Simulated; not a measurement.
# SiPHCl (quartet): PBE, r2SCAN, B97M-V, PBE0, B3LYP over vertical spin and charge gaps and displaced geometries, cc-pVDZ, part 2 of 3

Gaussian basis; cc-pVDZ, all electrons in the functionals. The steps go on from the part before.

## (16) B97M-V, charge 0, quartet

The input, in.yaml:

```yaml
crystal:
  periodic: [false, false, false]
  atoms:
    - {symbol: Cl, position_ang: [0.017539, -0.372733, 1.703409]}
    - {symbol: Si, position_ang: [0.019119, 0.850411, 0.036379]}
    - {symbol: P, position_ang: [-0.080618, -0.331858, -1.912861]}
    - {symbol: H, position_ang: [1.327734, -0.387755, -2.147109]}
basis:
  gaussian: {orbitals: cc-pVDZ}
magnetization: {spin_polarized: true, initial_magnetization: 3}
hamiltonian: {xc: {name: B97M-V}}
```

Started as:

```bash
$ dft run in.yaml --threads 1 --pin off --events-out ev --progress --plain --max-ram 2393MiB
```

Standard output, shortened:

```text
Functional definition: B97M-V
  name "B97M-V"
  cite "Mardirossian & Head-Gordon, J. Chem. Phys. 142, 074111 (2015) doi:10.1063/1.4907719"
  cite "Becke, J. Chem. Phys. 107, 8554 (1997) doi:10.1063/1.475007"
  cite "Vydrov & Van Voorhis, J. Chem. Phys. 133, 244103 (2010) doi:10.1063/1.3521275"
  # Of w^i u^j: cxij and so on, Table III.
[...]
  gx(w, u) = cx00 + cx01*u + cx02*u^2 + (cx10 + cx11*u)*w
[...]
      + integral(e_c_pw_mod_opposite_spin*gos(b97_w_opposite, b97_u_opposite)) + vv10(b, c)
617 factors; integrals over basis functions are off by at most 8.9e-4 eV
[...]
mean field -29695.71969488 eV, -1091.2975703050 hartree, gradient 3.4e-5 eV, S^2 3.756735; 0 other end points of the search recorded, 0 dependent functions left out
reference -29695.71973746 eV, -1091.2975718699 hartree; 25, 22 occupied and 34, 37 virtual orbitals, 617 factors
Total energy: -29695.71973746 eV, -1091.2975718699 hartree
```

It took 8 s on 1 thread of Arm Neoverse V2, shared host.

From the report: ⟨S²⟩ of the determinant 3.757 (pure quartet: 3.75).

## (17) B97M-V, charge 1, quintet

Edit in.yaml of step 16 so:

```diff
@@ -9,3 +9,4 @@
   gaussian: {orbitals: cc-pVDZ}
-magnetization: {spin_polarized: true, initial_magnetization: 3}
+total_charge: 1
+magnetization: {spin_polarized: true, initial_magnetization: 4}
 hamiltonian: {xc: {name: B97M-V}}
```

Same command.

Standard output, shortened:

```text
Functional definition: B97M-V
  name "B97M-V"
  cite "Mardirossian & Head-Gordon, J. Chem. Phys. 142, 074111 (2015) doi:10.1063/1.4907719"
  cite "Becke, J. Chem. Phys. 107, 8554 (1997) doi:10.1063/1.475007"
  cite "Vydrov & Van Voorhis, J. Chem. Phys. 133, 244103 (2010) doi:10.1063/1.3521275"
  # Of w^i u^j: cxij and so on, Table III.
[...]
  gx(w, u) = cx00 + cx01*u + cx02*u^2 + (cx10 + cx11*u)*w
[...]
      + integral(e_c_pw_mod_opposite_spin*gos(b97_w_opposite, b97_u_opposite)) + vv10(b, c)
617 factors; integrals over basis functions are off by at most 8.9e-4 eV
[...]
mean field -29685.05499880 eV, -1090.9056499531 hartree, gradient 1.9e-5 eV, S^2 6.005529; 4 other end points of the search recorded, 0 dependent functions left out
reference -29685.05504268 eV, -1090.9056515656 hartree; 25, 21 occupied and 34, 38 virtual orbitals, 617 factors
Total energy: -29685.05504268 eV, -1090.9056515656 hartree
```

Run time: 12 s. Hardware: 1 thread of Arm Neoverse V2, shared host.

From the report: ⟨S²⟩ of the determinant 6.006 (pure quintet: 6.00).

From charge 0, quartet: +245.9 kcal/mol.

## (18) PBE0, charge 0, quartet

Edit in.yaml of step 17 so:

```diff
@@ -9,4 +9,4 @@
   gaussian: {orbitals: cc-pVDZ}
-total_charge: 1
-magnetization: {spin_polarized: true, initial_magnetization: 4}
-hamiltonian: {xc: {name: B97M-V}}
+magnetization: {spin_polarized: true, initial_magnetization: 3}
+hamiltonian: {xc: {name: PBE0}}
+output: {forces: true, orbitals: {seedname: orbitals}}
```

Launched as before.

Standard output:

```text
Functional definition: PBE0
  name "PBE0"
  cite "Adamo & Barone, J. Chem. Phys. 110, 6158 (1999) doi:10.1063/1.478522"
  cite "Perdew, Burke & Ernzerhof, Phys. Rev. Lett. 77, 3865 (1996) doi:10.1103/PhysRevLett.77.3865"
  parent pbe
  parameter a = 0.25
  parameter kappa = 0.804
  parameter beta = 0.06672455060314922
  exchange = (1 - a)*pbe_x(kappa = kappa, mu = beta*pi^2/3) + a*exact_x
  correlation = pbe_c(beta = beta)
617 factors; integrals over basis functions are off by at most 8.9e-4 eV
mean field evaluation 1: about -29691.9417 eV, gradient 6.3e0 eV
mean field evaluation 2: about -29692.1911 eV, gradient 4.7e0 eV
mean field evaluation 4: about -29692.3419 eV, gradient 5.7e-1 eV
mean field evaluation 8: about -29692.4508 eV, gradient 5.8e-2 eV
mean field evaluation 16: about -29692.4509 eV, gradient 7.4e-4 eV
mean field -29692.45094453 eV, -1091.1774459453 hartree, gradient 7.7e-5 eV, S^2 3.758454; 0 other end points of the search recorded, 0 dependent functions left out
the calculation of the forces begins
reference -29692.45096745 eV, -1091.1774467877 hartree; 25, 22 occupied and 34, 37 virtual orbitals, 617 factors
Total energy: -29692.45096745 eV, -1091.1774467877 hartree
Atom 0 at     0.017539    -0.372733     1.703409 Å, force    -0.003008    -0.360258     0.471223 eV/Å
Atom 1 at     0.019119     0.850411     0.036379 Å, force     0.013561     0.503368    -0.256098 eV/Å
Atom 2 at    -0.080618    -0.331858    -1.912861 Å, force    -0.291848    -0.132887    -0.164668 eV/Å
Atom 3 at     1.327734    -0.387755    -2.147109 Å, force     0.281296    -0.010223    -0.050457 eV/Å
Dipole moment:     0.118523     0.092478    -0.305134 e Å
```

Wall time 3 s (1 thread of Arm Neoverse V2, shared host).

From the report: ⟨S²⟩ of the determinant 3.758 (pure quartet: 3.75).

## (19) PBE0, charge 0, doublet

Edit in.yaml of step 18 so:

```diff
@@ -9,4 +9,4 @@
   gaussian: {orbitals: cc-pVDZ}
-magnetization: {spin_polarized: true, initial_magnetization: 3}
+magnetization: {spin_polarized: true, initial_magnetization: 1}
 hamiltonian: {xc: {name: PBE0}}
-output: {forces: true, orbitals: {seedname: orbitals}}
+output: {orbitals: {seedname: orbitals}}
```

Same command.

Standard output, shortened:

```text
Functional definition: PBE0
  name "PBE0"
  cite "Adamo & Barone, J. Chem. Phys. 110, 6158 (1999) doi:10.1063/1.478522"
  cite "Perdew, Burke & Ernzerhof, Phys. Rev. Lett. 77, 3865 (1996) doi:10.1103/PhysRevLett.77.3865"
  parent pbe
[...]
617 factors; integrals over basis functions are off by at most 8.9e-4 eV
[...]
mean field -29693.59920646 eV, -1091.2196437928 hartree, gradient 1.8e-5 eV, S^2 0.758313; 4 other end points of the search recorded, 0 dependent functions left out
reference -29693.59922851 eV, -1091.2196446033 hartree; 24, 23 occupied and 35, 36 virtual orbitals, 617 factors
Total energy: -29693.59922851 eV, -1091.2196446033 hartree
```

Wall time 4 s (1 thread of Arm Neoverse V2, shared host).

From the report: ⟨S²⟩ of the determinant 0.758 (pure doublet: 0.75).

From charge 0, quartet: -26.5 kcal/mol.

## (20) PBE0, charge 0, sextet

Edit in.yaml of step 19 so:

```diff
@@ -9,3 +9,3 @@
   gaussian: {orbitals: cc-pVDZ}
-magnetization: {spin_polarized: true, initial_magnetization: 1}
+magnetization: {spin_polarized: true, initial_magnetization: 5}
 hamiltonian: {xc: {name: PBE0}}
```

Launched as before.

Standard output, shortened:

```text
Functional definition: PBE0
  name "PBE0"
  cite "Adamo & Barone, J. Chem. Phys. 110, 6158 (1999) doi:10.1063/1.478522"
  cite "Perdew, Burke & Ernzerhof, Phys. Rev. Lett. 77, 3865 (1996) doi:10.1103/PhysRevLett.77.3865"
  parent pbe
[...]
617 factors; integrals over basis functions are off by at most 8.9e-4 eV
[...]
mean field -29685.96754891 eV, -1090.9391855508 hartree, gradient 1.4e-5 eV, S^2 8.755983; 6 other end points of the search recorded, 0 dependent functions left out
reference -29685.96757162 eV, -1090.9391863856 hartree; 26, 21 occupied and 33, 38 virtual orbitals, 617 factors
Total energy: -29685.96757162 eV, -1090.9391863856 hartree
```

It took 6 s on 1 thread of Arm Neoverse V2, shared host.

From the report: ⟨S²⟩ of the determinant 8.756 (pure sextet: 8.75).

From charge 0, quartet: +149.5 kcal/mol.

## (21) PBE0, charge 1, triplet

Edit in.yaml of step 20 so:

```diff
@@ -9,3 +9,4 @@
   gaussian: {orbitals: cc-pVDZ}
-magnetization: {spin_polarized: true, initial_magnetization: 5}
+total_charge: 1
+magnetization: {spin_polarized: true, initial_magnetization: 2}
 hamiltonian: {xc: {name: PBE0}}
```

The command is unchanged.

Standard output, shortened:

```text
Functional definition: PBE0
  name "PBE0"
  cite "Adamo & Barone, J. Chem. Phys. 110, 6158 (1999) doi:10.1063/1.478522"
  cite "Perdew, Burke & Ernzerhof, Phys. Rev. Lett. 77, 3865 (1996) doi:10.1103/PhysRevLett.77.3865"
  parent pbe
[...]
617 factors; integrals over basis functions are off by at most 8.9e-4 eV
[...]
mean field -29685.16671716 eV, -1090.9097555269 hartree, gradient 2.0e-5 eV, S^2 2.016387; 0 other end points of the search recorded, 0 dependent functions left out
reference -29685.16673964 eV, -1090.9097563530 hartree; 24, 22 occupied and 35, 37 virtual orbitals, 617 factors
Total energy: -29685.16673964 eV, -1090.9097563530 hartree
```

Wall time 2.5 s (1 thread of Arm Neoverse V2, shared host).

From the report: ⟨S²⟩ of the determinant 2.016 (pure triplet: 2.00).

From charge 0, quartet: +168.0 kcal/mol.

## (22) PBE0, charge 1, quintet

Edit in.yaml of step 21 so:

```diff
@@ -10,4 +10,4 @@
 total_charge: 1
-magnetization: {spin_polarized: true, initial_magnetization: 2}
+magnetization: {spin_polarized: true, initial_magnetization: 4}
 hamiltonian: {xc: {name: PBE0}}
-output: {orbitals: {seedname: orbitals}}
+output: {forces: true, orbitals: {seedname: orbitals}}
```

Launched as before.

Standard output:

```text
Functional definition: PBE0
  name "PBE0"
  cite "Adamo & Barone, J. Chem. Phys. 110, 6158 (1999) doi:10.1063/1.478522"
  cite "Perdew, Burke & Ernzerhof, Phys. Rev. Lett. 77, 3865 (1996) doi:10.1103/PhysRevLett.77.3865"
  parent pbe
  parameter a = 0.25
  parameter kappa = 0.804
  parameter beta = 0.06672455060314922
  exchange = (1 - a)*pbe_x(kappa = kappa, mu = beta*pi^2/3) + a*exact_x
  correlation = pbe_c(beta = beta)
617 factors; integrals over basis functions are off by at most 8.9e-4 eV
mean field evaluation 1: about -29678.8622 eV, gradient 1.9e1 eV
mean field evaluation 2: about -29652.2564 eV, gradient 5.7e1 eV
mean field evaluation 4: about -29681.6652 eV, gradient 2.0e0 eV
mean field evaluation 8: about -29681.8269 eV, gradient 3.5e-1 eV
mean field evaluation 16: about -29681.8306 eV, gradient 5.4e-3 eV
mean field evaluation 32: about -29681.7725 eV, gradient 2.4e0 eV
mean field -29681.83060373 eV, -1090.7871556198 hartree, gradient 2.8e-5 eV, S^2 6.005529; 4 other end points of the search recorded, 0 dependent functions left out
the calculation of the forces begins
reference -29681.83062704 eV, -1090.7871564765 hartree; 25, 21 occupied and 34, 38 virtual orbitals, 617 factors
Total energy: -29681.83062704 eV, -1090.7871564765 hartree
Atom 0 at     0.017539    -0.372733     1.703409 Å, force     0.123962     0.089282    -0.347040 eV/Å
Atom 1 at     0.019119     0.850411     0.036379 Å, force    -0.892689     0.424341     1.071285 eV/Å
Atom 2 at    -0.080618    -0.331858    -1.912861 Å, force     0.770178     0.275577     0.244423 eV/Å
Atom 3 at     1.327734    -0.387755    -2.147109 Å, force    -0.001451    -0.789200    -0.968668 eV/Å
Dipole moment:     0.090996     0.062835    -1.049260 e Å
```

Run time: 4.5 s. Hardware: 1 thread of Arm Neoverse V2, shared host.

From the report: ⟨S²⟩ of the determinant 6.006 (pure quintet: 6.00).

From charge 0, quartet: +244.9 kcal/mol.

Orbitals, density, ELF and potential are computed afterwards from the orbital file.

Frontier orbitals at PBE0/cc-pVDZ (alpha spin), with the share of their density that lies nearest to each atom:

```
orbital  energy (eV)                      lies on
   HOMO       -11.19           Si2 75 %; Cl1 14 %
   LUMO        -6.14  Si2 52 %; P3 29 %; Cl1 13 %
```

ELF in a plane through or near 2 of the atoms.

Ten even steps from ' ' (0.00) to '@' (1.00):
```
                                                        
                                                        
                                                        
                                    ..::::..            
              ..----..            ::++****++--..        
            --**%%##==..        ..==####%%##++--        
          ::%%@@@@@@%%==        ::++%%%%@@%%##++..      
          --@@@@@@@@@@++    ....--++%%##%%@@%%**::..    
          --@@@@@@@@@@++....----==++####**%%%%##--..    
          ..##@@@@@@%%++--==++====**######%%%%##--..    
          ..==##@@%%**====**--....--####%%%%##**--..    
            ..--++++++++**++..**%%::++******++==..      
            ..--==++++++++==..%%%%::--==------::        
            ..--++++++======..==--..====......          
            ..::====--::::--++++++####==..              
              ..::::......::**%%@@@@##++..              
                          ..++##%%%%##==..              
                            --**####++--                
                            ..::----..                  
                                                        
```
The map spans 9.7 Å across and 6.7 Å up, centred on the molecule. Atoms in the plane (x, y in Å): Si2 (0.7, -0.8), H4 (-1.8, 0.5).

On the surface of density 0.002 e/bohr³ the electrostatic potential runs from 3.67 V near Cl1 to 6.92 V near Si2.

The spin density lies nearest to P3 43 %; Si2 41 %; Cl1 9 %; H4 6 %.

## (23) PBE0, displaced geometry v1

The input, in.yaml:

```yaml
crystal:
  periodic: [false, false, false]
  atoms:
    - {symbol: Cl, position_ang: [0.003088, -0.381777, 1.724375]}
    - {symbol: Si, position_ang: [0.003835, 0.825225, 0.046192]}
    - {symbol: P, position_ang: [-0.047938, -0.297734, -1.945661]}
    - {symbol: H, position_ang: [1.257637, -0.416446, -2.150106]}
basis:
  gaussian: {orbitals: cc-pVDZ}
magnetization: {spin_polarized: true, initial_magnetization: 3}
hamiltonian: {xc: {name: PBE0}}
output: {orbitals: {seedname: orbitals}}
```

Launched as before.

Standard output, shortened:

```text
Functional definition: PBE0
  name "PBE0"
  cite "Adamo & Barone, J. Chem. Phys. 110, 6158 (1999) doi:10.1063/1.478522"
  cite "Perdew, Burke & Ernzerhof, Phys. Rev. Lett. 77, 3865 (1996) doi:10.1103/PhysRevLett.77.3865"
  parent pbe
[...]
615 factors; integrals over basis functions are off by at most 1.0e-3 eV
[...]
mean field -29692.28522018 eV, -1091.1713556878 hartree, gradient 8.4e-5 eV, S^2 3.758551; 0 other end points of the search recorded, 0 dependent functions left out
reference -29692.28524324 eV, -1091.1713565352 hartree; 25, 22 occupied and 34, 37 virtual orbitals, 615 factors
Total energy: -29692.28524324 eV, -1091.1713565352 hartree
```

Wall time 2.6 s (1 thread of Arm Neoverse V2, shared host).

From the report: ⟨S²⟩ of the determinant 3.759 (pure quartet: 3.75).

From charge 0, quartet: +3.8 kcal/mol.

## (24) PBE0, displaced geometry v2

The input, in.yaml:

```yaml
crystal:
  periodic: [false, false, false]
  atoms:
    - {symbol: Cl, position_ang: [0.094688, -0.366559, 1.698665]}
    - {symbol: Si, position_ang: [-0.068606, 0.864958, 0.043229]}
    - {symbol: P, position_ang: [-0.091723, -0.349734, -1.914192]}
    - {symbol: H, position_ang: [1.399738, -0.460901, -2.130226]}
basis:
  gaussian: {orbitals: cc-pVDZ}
magnetization: {spin_polarized: true, initial_magnetization: 3}
hamiltonian: {xc: {name: PBE0}}
output: {forces: true, orbitals: {seedname: orbitals}}
```

The command is unchanged.

Standard output:

```text
Functional definition: PBE0
  name "PBE0"
  cite "Adamo & Barone, J. Chem. Phys. 110, 6158 (1999) doi:10.1063/1.478522"
  cite "Perdew, Burke & Ernzerhof, Phys. Rev. Lett. 77, 3865 (1996) doi:10.1103/PhysRevLett.77.3865"
  parent pbe
  parameter a = 0.25
  parameter kappa = 0.804
  parameter beta = 0.06672455060314922
  exchange = (1 - a)*pbe_x(kappa = kappa, mu = beta*pi^2/3) + a*exact_x
  correlation = pbe_c(beta = beta)
615 factors; integrals over basis functions are off by at most 1.3e-3 eV
mean field evaluation 1: about -29691.9103 eV, gradient 6.2e0 eV
mean field evaluation 2: about -29692.1361 eV, gradient 4.9e0 eV
mean field evaluation 4: about -29692.3048 eV, gradient 5.7e-1 eV
mean field evaluation 8: about -29692.4091 eV, gradient 6.5e-2 eV
mean field evaluation 16: about -29692.4093 eV, gradient 7.6e-4 eV
mean field -29692.40928549 eV, -1091.1759150040 hartree, gradient 8.4e-5 eV, S^2 3.758670; 0 other end points of the search recorded, 0 dependent functions left out
the calculation of the forces begins
reference -29692.40930861 eV, -1091.1759158534 hartree; 25, 22 occupied and 34, 37 virtual orbitals, 615 factors
Total energy: -29692.40930861 eV, -1091.1759158534 hartree
Atom 0 at     0.094688    -0.366559     1.698665 Å, force     0.004925    -0.325992     0.452603 eV/Å
Atom 1 at    -0.068606     0.864958     0.043229 Å, force     0.061938     0.335650    -0.433766 eV/Å
Atom 2 at    -0.091723    -0.349734    -1.914192 Å, force     1.030551    -0.177395    -0.221161 eV/Å
Atom 3 at     1.399738    -0.460901    -2.130226 Å, force    -1.097414     0.167737     0.202324 eV/Å
Dipole moment:     0.084997     0.098924    -0.284933 e Å
```

Run time: 3 s. Hardware: 1 thread of Arm Neoverse V2, shared host.

From the report: ⟨S²⟩ of the determinant 3.759 (pure quartet: 3.75).

From charge 0, quartet: +1.0 kcal/mol.

## (25) B3LYP, charge 0, quartet

The input, in.yaml:

```yaml
crystal:
  periodic: [false, false, false]
  atoms:
    - {symbol: Cl, position_ang: [0.017539, -0.372733, 1.703409]}
    - {symbol: Si, position_ang: [0.019119, 0.850411, 0.036379]}
    - {symbol: P, position_ang: [-0.080618, -0.331858, -1.912861]}
    - {symbol: H, position_ang: [1.327734, -0.387755, -2.147109]}
basis:
  gaussian: {orbitals: cc-pVDZ}
magnetization: {spin_polarized: true, initial_magnetization: 3}
hamiltonian: {xc: {name: B3LYP}}
```

The command is unchanged.

Standard output, shortened:

```text
Functional definition: B3LYP
  name "B3LYP"
  cite "Stephens, Devlin, Chabalowski & Frisch, J. Phys. Chem. 98, 11623 (1994) doi:10.1021/j100096a001"
  cite "Becke, Phys. Rev. A 38, 3098 (1988) doi:10.1103/PhysRevA.38.3098"
  cite "Lee, Yang & Parr, Phys. Rev. B 37, 785 (1988) doi:10.1103/PhysRevB.37.785"
  cite "Vosko, Wilk & Nusair, Can. J. Phys. 58, 1200 (1980) doi:10.1139/p80-159"
[...]
617 factors; integrals over basis functions are off by at most 8.9e-4 eV
[...]
mean field -29704.57219582 eV, -1091.6228937142 hartree, gradient 4.6e-5 eV, S^2 3.756332; 0 other end points of the search recorded, 0 dependent functions left out
reference -29704.57241369 eV, -1091.6229017206 hartree; 25, 22 occupied and 34, 37 virtual orbitals, 617 factors
Total energy: -29704.57241369 eV, -1091.6229017206 hartree
```

It took 2.4 s on 1 thread of Arm Neoverse V2, shared host.

From the report: ⟨S²⟩ of the determinant 3.756 (pure quartet: 3.75).

## (26) B3LYP, charge 0, doublet

Edit in.yaml of step 25 so:

```diff
@@ -9,3 +9,3 @@
   gaussian: {orbitals: cc-pVDZ}
-magnetization: {spin_polarized: true, initial_magnetization: 3}
+magnetization: {spin_polarized: true, initial_magnetization: 1}
 hamiltonian: {xc: {name: B3LYP}}
```

The command is unchanged.

Standard output, shortened:

```text
Functional definition: B3LYP
  name "B3LYP"
  cite "Stephens, Devlin, Chabalowski & Frisch, J. Phys. Chem. 98, 11623 (1994) doi:10.1021/j100096a001"
  cite "Becke, Phys. Rev. A 38, 3098 (1988) doi:10.1103/PhysRevA.38.3098"
  cite "Lee, Yang & Parr, Phys. Rev. B 37, 785 (1988) doi:10.1103/PhysRevB.37.785"
  cite "Vosko, Wilk & Nusair, Can. J. Phys. 58, 1200 (1980) doi:10.1139/p80-159"
[...]
617 factors; integrals over basis functions are off by at most 8.9e-4 eV
[...]
mean field -29705.89100075 eV, -1091.6713589015 hartree, gradient 3.6e-5 eV, S^2 0.755893; 4 other end points of the search recorded, 0 dependent functions left out
reference -29705.89122129 eV, -1091.6713670061 hartree; 24, 23 occupied and 35, 36 virtual orbitals, 617 factors
Total energy: -29705.89122129 eV, -1091.6713670061 hartree
```

Run time: 3.5 s. Hardware: 1 thread of Arm Neoverse V2, shared host.

From the report: ⟨S²⟩ of the determinant 0.756 (pure doublet: 0.75).

From charge 0, quartet: -30.4 kcal/mol.

## (27) B3LYP, charge 0, sextet

Edit in.yaml of step 26 so:

```diff
@@ -9,3 +9,3 @@
   gaussian: {orbitals: cc-pVDZ}
-magnetization: {spin_polarized: true, initial_magnetization: 1}
+magnetization: {spin_polarized: true, initial_magnetization: 5}
 hamiltonian: {xc: {name: B3LYP}}
```

Same command.

Standard output, shortened:

```text
Functional definition: B3LYP
  name "B3LYP"
  cite "Stephens, Devlin, Chabalowski & Frisch, J. Phys. Chem. 98, 11623 (1994) doi:10.1021/j100096a001"
  cite "Becke, Phys. Rev. A 38, 3098 (1988) doi:10.1103/PhysRevA.38.3098"
  cite "Lee, Yang & Parr, Phys. Rev. B 37, 785 (1988) doi:10.1103/PhysRevB.37.785"
  cite "Vosko, Wilk & Nusair, Can. J. Phys. 58, 1200 (1980) doi:10.1139/p80-159"
[...]
617 factors; integrals over basis functions are off by at most 8.9e-4 eV
[...]
mean field -29697.87401821 eV, -1091.3767402273 hartree, gradient 1.3e-5 eV, S^2 8.754702; 8 other end points of the search recorded, 0 dependent functions left out
reference -29697.87422608 eV, -1091.3767478664 hartree; 26, 21 occupied and 33, 38 virtual orbitals, 617 factors
Total energy: -29697.87422608 eV, -1091.3767478664 hartree
```

It took 7 s on 1 thread of Arm Neoverse V2, shared host.

From the report: ⟨S²⟩ of the determinant 8.755 (pure sextet: 8.75).

From charge 0, quartet: +154.5 kcal/mol.

## (28) B3LYP, charge 1, triplet

Edit in.yaml of step 27 so:

```diff
@@ -9,3 +9,4 @@
   gaussian: {orbitals: cc-pVDZ}
-magnetization: {spin_polarized: true, initial_magnetization: 5}
+total_charge: 1
+magnetization: {spin_polarized: true, initial_magnetization: 2}
 hamiltonian: {xc: {name: B3LYP}}
```

Launched as before.

Standard output, shortened:

```text
Functional definition: B3LYP
  name "B3LYP"
  cite "Stephens, Devlin, Chabalowski & Frisch, J. Phys. Chem. 98, 11623 (1994) doi:10.1021/j100096a001"
  cite "Becke, Phys. Rev. A 38, 3098 (1988) doi:10.1103/PhysRevA.38.3098"
  cite "Lee, Yang & Parr, Phys. Rev. B 37, 785 (1988) doi:10.1103/PhysRevB.37.785"
  cite "Vosko, Wilk & Nusair, Can. J. Phys. 58, 1200 (1980) doi:10.1139/p80-159"
[...]
617 factors; integrals over basis functions are off by at most 8.9e-4 eV
[...]
mean field -29697.46475386 eV, -1091.3617000396 hartree, gradient 7.8e-5 eV, S^2 2.011474; 0 other end points of the search recorded, 0 dependent functions left out
reference -29697.46497040 eV, -1091.3617079973 hartree; 24, 22 occupied and 35, 37 virtual orbitals, 617 factors
Total energy: -29697.46497040 eV, -1091.3617079973 hartree
```

Run time: 2.5 s. Hardware: 1 thread of Arm Neoverse V2, shared host.

From the report: ⟨S²⟩ of the determinant 2.011 (pure triplet: 2.00).

From charge 0, quartet: +163.9 kcal/mol.

(Continued in part 3 of 3.)
